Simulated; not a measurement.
System: cuprite Ag2O. Method: r²SCAN (plane waves, PAW).

Settings: plane-wave cutoff 560 eV, 8×8×8 k mesh, Fermi–Dirac smearing 0.01 eV, no spin polarisation, scalar-relativistic PAW data made under PBE.

The direct gap at Γ against volume; x = 100 ln(V/17.939 Å³). One gap is withheld.

```json
[
 {"V (Å³/atom)": "16.863", "x": "-6.19", "gap (eV)": "0.338"},
 {"V (Å³/atom)": "17.222", "x": "-4.08", "gap (eV)": "0.303"},
 {"V (Å³/atom)": "17.580", "x": "-2.02", "gap (eV)": "0.270"},
 {"V (Å³/atom)": "17.939", "x": "0.00", "gap (eV)": "0.240"},
 {"V (Å³/atom)": "18.298", "x": "1.98", "gap (eV)": "0.213"},
 {"V (Å³/atom)": "18.657", "x": "3.92", "gap (eV)": "0.188"},
 {"V (Å³/atom)": "19.016", "x": "5.83", "gap (eV)": "?"}
]
```

Q: Fit a straight line to the rows shown, give the volume deformation potential and predict the withheld gap.

A: Means of the 6 rows: x̄ = -1.065, ȳ = 0.2587 eV. Σ(x − x̄)(y − ȳ) = -1.0623 and Σ(x − x̄)² = 71.524, so the slope is -0.0149 eV per unit of x, and dE_g/d ln V = -1.5 eV. At x = 5.83: 0.2587 + (-0.0149) × (5.83 − (-1.065)) = 0.156 eV. The run gives 0.165 eV, 0.009 eV above the line, as the curve bends the same way over all rows.

Measured, for comparison: band gap 1.2 eV (temperature not stated, no zero-point or thermal correction, photoconductivity; as tabulated in He and Franchini (2017), arXiv:1706.08159).

Spin–orbit coupling is not included; it can close a gap this small.
